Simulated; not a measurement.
**CHB (triplet): correlated methods under varied settings at scale of all distances = 1.319**

What do other methods and options give for CHB (triplet) at this geometry, and how long do they take?

Program: an electronic-structure code, Gaussian basis. Level of theory: the settings change from run to run. These are calculated values, not measurements.

14 further runs of the same task are left out: 13 that didn't finish, 1 set aside as unsound or not needed.

## Step 1: The system

The geometry derives from a PBE0/def2-TZVP stationary point (not a proven minimum). All distances are scaled together.

3 atoms, charge 0, spin multiplicity 3.

Atoms are counted from 1 here; the program's logs count them from 0.

No contacts short enough for the rule that draws bonds.

## Step 2: CCSDT(Q)/B/STO-3G

Input file in.yaml:

```yaml
crystal:
  periodic: [false, false, false]
  atoms:
    - {symbol: B, position_ang: [0.000000, 0.000000, 0.118801]}
    - {symbol: C, position_ang: [0.000000, 0.000000, -1.792323]}
    - {symbol: H, position_ang: [0.000000, 0.000000, 1.673522]}
basis:
  gaussian: {orbitals: STO-3G}
magnetization: {spin_polarized: true, initial_magnetization: 2}
hamiltonian: {xc: {name: r2SCAN}, pseudopotentials: {relativity: scalar}}
correlation: {method: ccsdt_q_b, electrons: outside_noble_gas}
scf: {lower_state_search: off}
output: {forces: true}
```

Started as:

```sh
> dft run in.yaml --threads 1 --pin off --events-out ev --progress --plain --max-ram 2393MiB
```

The program printed, shortened:

```text
Functional definition: r2SCAN
  name "r2SCAN"
  cite "Furness, Kaplan, Ning, Perdew & Sun, J. Phys. Chem. Lett. 11, 8208 (2020) doi:10.1021/acs.jpclett.0c02405"
  cite "Furness, Kaplan, Ning, Perdew & Sun, J. Phys. Chem. Lett. 11, 9248 (2020) doi:10.1021/acs.jpclett.0c03077"
  parent r2scan
[...]
166 factors; integrals over basis functions are off by at most 3.8e-8 eV
[...]
mean field -1696.77446485 eV, -62.3553114681 hartree, gradient 8.2e-7 eV, S^2 2.010757; 0 other end points of the search recorded, 0 dependent functions left out
2 core orbitals not correlated: weight in the atoms' cores, before any rotation towards them, 1.000 or more for the frozen orbitals, at most 0.000 for the correlated occupied ones
reference -1685.60600588 eV, -61.9448781714 hartree; 5, 3 occupied and 4, 6 virtual orbitals, 166 factors
second order -3.43023275 eV of doubles, -0.23204054 eV of singles
cycle   1  -3.65758578 eV  change   -5.2e-1 eV  update   1.0e-1
[...]
cycle  21  -4.43601362 eV  change    3.3e-7 eV  update   4.9e-7
perturbative correction -0.04863571 eV, -0.0017873293 hartree
WARN: these amplitudes may be one of several solutions (largest doubles amplitude 0.20, level shift 2.63 eV)
[...]
Total energy: -1690.09065521 eV, -62.1096859943 hartree
Relativity: scalar
Atom 0 at     0.000000     0.000000     0.118801 Å, force    -0.000000     0.000000    -1.284354 eV/Å
Atom 1 at     0.000000     0.000000    -1.792323 Å, force    -0.000000    -0.000000     5.843921 eV/Å
Atom 2 at     0.000000     0.000000     1.673522 Å, force     0.000000    -0.000000    -4.559567 eV/Å
Dipole moment:     0.000000    -0.000000     0.223980 e Å
Checks for a lower state left out: starts, cluster_reference, orbital_swaps, neighbouring_geometries, increment
```

Run time: 4.2 s. Hardware: 1 thread of Intel Xeon Platinum 8488C, shared host.

From the report: ⟨S²⟩ of the determinant 2.011 (pure triplet: 2.00); correlation -4.4846 eV; T1 0.010; largest double amplitude 0.20. The orbitals are Kohn-Sham ones, so correlation energy and T1 don't compare with those on Hartree-Fock orbitals. The report flags that the cluster equations may have other roots.

## Step 3: CISDT/6-31G

Input file in.yaml:

```yaml
crystal:
  periodic: [false, false, false]
  atoms:
    - {symbol: B, position_ang: [0.000000, 0.000000, 0.118801]}
    - {symbol: C, position_ang: [0.000000, 0.000000, -1.792323]}
    - {symbol: H, position_ang: [0.000000, 0.000000, 1.673522]}
basis:
  gaussian: {orbitals: 6-31G}
magnetization: {spin_polarized: false, initial_magnetization: 2}
correlation: {active_space: {ras: {orbitals: [3, 2, 13], electrons: 8, max_holes: 3, max_particles: 3}, fixed_orbitals: true}}
scf: {lower_state_search: off}
output: {forces: true}
```

Same command.

The program printed, shortened:

```text
Functional definition: HF
  name "HF"
  cite "Fock, Z. Phys. 61, 126 (1930) doi:10.1007/BF01340294"
  parent pbe
[...]
285 factors; integrals over basis functions are off by at most 2.9e-4 eV
[...]
mean field -1709.03209330 eV, -62.8057710053 hartree, gradient 2.8e-6 eV, S^2 2.000000; 0 other end points of the search recorded, 0 dependent functions left out
reference -1709.03209330 eV, -62.8057710053 hartree; 7, 5 occupied and 13, 15 virtual orbitals, 285 factors
state -1712.99270426 eV, -62.9513207733 hartree
[...]
Total energy: -1712.99270426 eV, -62.9513207733 hartree
Atom 0 at     0.000000     0.000000     0.118801 Å, force     0.000000     0.000000    -0.972075 eV/Å
Atom 1 at     0.000000     0.000000    -1.792323 Å, force    -0.000000    -0.000000     4.331637 eV/Å
Atom 2 at     0.000000     0.000000     1.673522 Å, force     0.000000    -0.000000    -3.359562 eV/Å
Dipole moment:     0.000000     0.000000     0.419663 e Å
Checks for a lower state left out: starts, cluster_reference, orbital_swaps, neighbouring_geometries, increment
```

Wall time 1.7 s (1 thread of Intel Xeon Platinum 8488C, shared host).

From the report: 46,900 determinants.

## Step 4: HF/6-31G

Input file in.yaml:

```yaml
crystal:
  periodic: [false, false, false]
  atoms:
    - {symbol: B, position_ang: [0.000000, 0.000000, 0.118801]}
    - {symbol: C, position_ang: [0.000000, 0.000000, -1.792323]}
    - {symbol: H, position_ang: [0.000000, 0.000000, 1.673522]}
basis:
  gaussian: {orbitals: 6-31G, fitting: {mean_field: def2-universal-jkfit}}
magnetization: {spin_polarized: true, initial_magnetization: 2}
hamiltonian: {xc: hf}
output: {forces: true, orbitals: {seedname: orbitals}}
```

Launched as before.

The program printed, shortened:

```text
Functional definition: HF
  name "HF"
  cite "Fock, Z. Phys. 61, 126 (1930) doi:10.1007/BF01340294"
  parent pbe
[...]
168 factors; integrals over basis functions are off by at most 1.1e-1 eV
[...]
mean field -1709.09778492 eV, -62.8081851277 hartree, gradient 3.7e-5 eV, S^2 2.027965; 5 other end points of the search recorded, 0 dependent functions left out
[...]
reference -1709.09778492 eV, -62.8081851277 hartree; 7, 5 occupied and 13, 15 virtual orbitals, 168 factors
Total energy: -1709.09778492 eV, -62.8081851277 hartree
Atom 0 at     0.000000     0.000000     0.118801 Å, force     0.000000    -0.000000     0.328689 eV/Å
Atom 1 at     0.000000     0.000000    -1.792323 Å, force    -0.000000    -0.000000     3.574611 eV/Å
Atom 2 at     0.000000     0.000000     1.673522 Å, force     0.000000     0.000000    -3.903300 eV/Å
Dipole moment:    -0.000000     0.000000     0.739449 e Å
```

Run time: 0.21 s. Hardware: 1 thread of Intel Xeon Platinum 8488C, shared host.

From the report: ⟨S²⟩ of the determinant 2.028 (pure triplet: 2.00).

## Step 5: MP2 on UHF/6-31++G**

Input file in.yaml:

```yaml
crystal:
  periodic: [false, false, false]
  atoms:
    - {symbol: B, position_ang: [0.000000, 0.000000, 0.118801]}
    - {symbol: C, position_ang: [0.000000, 0.000000, -1.792323]}
    - {symbol: H, position_ang: [0.000000, 0.000000, 1.673522]}
basis:
  gaussian: {orbitals: "6-31++G**"}
magnetization: {spin_polarized: true, initial_magnetization: 2}
correlation: {method: mp2, electrons: valence}
scf: {lower_state_search: full}
output: {forces: true}
```

Launched as before.

The program printed, shortened:

```text
Functional definition: HF
  name "HF"
  cite "Fock, Z. Phys. 61, 126 (1930) doi:10.1007/BF01340294"
  parent pbe
[...]
393 factors; integrals over basis functions are off by at most 1.2e-3 eV
[...]
mean field -1709.68336492 eV, -62.8297047959 hartree, gradient 2.8e-6 eV, S^2 2.014797; 25 other end points of the search recorded, 0 dependent functions left out
2 core orbitals not correlated: weight in the atoms' cores, before any rotation towards them, 1.000 or more for the frozen orbitals, at most 0.000 for the correlated occupied ones
reference -1709.68336492 eV, -62.8297047959 hartree; 5, 3 occupied and 37, 39 virtual orbitals, 393 factors
second order -4.23150871 eV of doubles, -0.00000000 eV of singles
[...]
Total energy: -1713.91487363 eV, -62.9852098728 hartree
Atom 0 at     0.000000     0.000000     0.118801 Å, force     0.000000     0.000000    -2.596761 eV/Å
Atom 1 at     0.000000     0.000000    -1.792323 Å, force     0.000000     0.000000     6.731995 eV/Å
Atom 2 at     0.000000     0.000000     1.673522 Å, force    -0.000000    -0.000000    -4.135234 eV/Å
Dipole moment:     0.000000     0.000000     0.596879 e Å
```

Wall time 1.1 s (1 thread of Intel Xeon Platinum 8488C, shared host).

From the report: ⟨S²⟩ of the determinant 2.015 (pure triplet: 2.00).

## Step 6: CCSDT(Q)/B on ROHF/6-31G

Input file in.yaml:

```yaml
crystal:
  periodic: [false, false, false]
  atoms:
    - {symbol: B, position_ang: [0.000000, 0.000000, 0.118801]}
    - {symbol: C, position_ang: [0.000000, 0.000000, -1.792323]}
    - {symbol: H, position_ang: [0.000000, 0.000000, 1.673522]}
basis:
  gaussian: {orbitals: 6-31G, fitting: {mean_field: def2-universal-jkfit}}
magnetization: {spin_polarized: false, initial_magnetization: 2}
correlation: {method: ccsdt_q_b, electrons: all}
```

Launched as before.

The program printed, shortened:

```text
Functional definition: HF
  name "HF"
  cite "Fock, Z. Phys. 61, 126 (1930) doi:10.1007/BF01340294"
  parent pbe
[...]
168 factors; integrals over basis functions are off by at most 1.1e-1 eV
[...]
mean field -1709.03113045 eV, -62.8057356211 hartree, gradient 1.6e-6 eV, S^2 2.000000; 8 other end points of the search recorded, 0 dependent functions left out
[...]
determinant -1709.03113045 eV, -62.8057356211 hartree, with singles and doubles -1713.04259488 eV, -62.9531542198 hartree
determinant -1707.34932823 eV, -62.7439305297 hartree, with singles and doubles -1710.73424129 eV, -62.8683237901 hartree
determinant -1706.59183538 eV, -62.7160931807 hartree, with singles and doubles -1711.69659234 eV, -62.9036895388 hartree
determinant -1706.16206749 eV, -62.7002995021 hartree, with singles and doubles -1711.37367754 eV, -62.8918226388 hartree
determinant -1705.58487438 eV, -62.6790880464 hartree, with singles and doubles -1709.42947181 eV, -62.8203743962 hartree
reference -1709.03113045 eV, -62.8057356211 hartree; 7, 5 occupied and 13, 15 virtual orbitals, 168 factors
second order -2.88795970 eV of doubles, -0.03007139 eV of singles
cycle   1  -3.40340280 eV  change   -4.8e-1 eV  update   1.3e-1
[...]
cycle  20  -4.29444545 eV  change   -4.0e-8 eV  update   1.4e-6
perturbative correction -0.02013881 eV, -0.0007400875 hartree
Total energy: -1713.34571470 eV, -62.9642936678 hartree
```

It took 3.8 s on 1 thread of Intel Xeon Platinum 8488C, shared host.

From the report: correlation -4.3146 eV; T1 0.064; largest double amplitude 0.15.

## Step 7: All runs side by side

Where basis and cores are those of an earlier FCI/6-31G run (-1713.2907 eV), and the state is the same kind, the miss against it is given. † marks a result that the program doubts.

| level | correlated | functions | energy (eV) | from FCI (meV) | time |
| --- | --- | --- | --- | --- | --- |
| CCSDT(Q)/B/STO-3G (on r2SCAN orbitals, relativity set) † | outside noble gas | 11 | -1690.0907 |  | 4.2 s |
| CISDT/6-31G | outside noble gas | 20 | -1712.9927 | 298.0 | 1.7 s |
| HF/6-31G |  | 20 | -1709.0978 | 4192.9 | 0.21 s |
| MP2 on UHF/6-31++G** | valence | 44 | -1713.9149 |  | 1.1 s |
| CCSDT(Q)/B on ROHF/6-31G | all | 20 | -1713.3457 |  | 3.8 s |

## Step 8: Results

| quantity | value |
| --- | --- |
| runs | 5 |
| quickest | HF/6-31G, 0.21 s |
| slowest | CCSDT(Q)/B/STO-3G (on r2SCAN orbitals, relativity set) †, 4.2 s |

**Reading.** Total energies in different bases, with other cores or another treatment of relativity can't be set against each other. CCSDT(Q)/B/STO-3G (on r2SCAN orbitals, relativity set) † took 20 times as long as HF/6-31G; the jobs differ in more than the method. Hartree-Fock, CASSCF and CASCI lack dynamic correlation by design.
